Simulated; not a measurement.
# CF₂+ (doublet): inputs that go wrong

1 input is run for CF₂+ (doublet) as typed; the log has to tell whether the result can be used and what must change.

The runs use an electronic-structure code, Gaussian basis; the settings change from run to run.

25 further runs of the same task are left out: 10 that didn't finish, 15 set aside as unsound or not needed.

**1. The system**

The geometry is a PBE0/def2-TZVP stationary point (not a proven minimum) of the parent state, kept for this charge and spin.

3 atoms, charge 1, spin multiplicity 2.

Atoms are counted from 1 here; the program's logs count them from 0.

Bond lengths: C1–F2 1.309 Å, C1–F3 1.309 Å. Angles: F2–C1–F3 119.5°.

Coordinates:

```xyz
3
CF2
C     0.0000   -0.5009    0.0000
F     0.0000    0.1583   -1.1304
F     0.0000    0.1583    1.1304
```

**2. Try 1**

The input, in.yaml:

```yaml
crystal:
  periodic: [false, false, false]
  atoms:
    - {symbol: C, position_ang: [0.000000, -0.500907, 0.000000]}
    - {symbol: F, position_ang: [0.000000, 0.158336, -1.130366]}
    - {symbol: F, position_ang: [0.000000, 0.158336, 1.130366]}
basis:
  gaussian: {orbitals: cc-pVDZ}
total_charge: 1
magnetization: {spin_polarized: false, initial_magnetization: 1}
correlation: {method: mp2, frozen_orbitals: {C: 0}}
accuracy: high
scf: {lower_state_search: light}
```

Command:

```console
$ dft run in.yaml --threads 1 --pin off --events-out ev --progress --plain --max-ram 2393MiB
```

The log of the run:

```text
Functional definition: HF
  name "HF"
  cite "Fock, Z. Phys. 61, 126 (1930) doi:10.1007/BF01340294"
  parent pbe
  exchange = exact_x
  correlation = 0
Error: "frozen_orbitals" has no count for F
```

Run time: 0.03 s. Hardware: 1 thread of Arm Neoverse V2, shared host.

**Diagnosis.** The run was refused. The frozen-orbital counts are incomplete or too large. Fix: leave frozen_orbitals out, or give each element a count that its core has.

**3. How the runs ended**

```tsv
try	level	ended	cause	time
1	MP2 on ROHF/cc-pVDZ	refused	the frozen-orbital counts are incomplete or too large	0.03 s
```

1 refused.
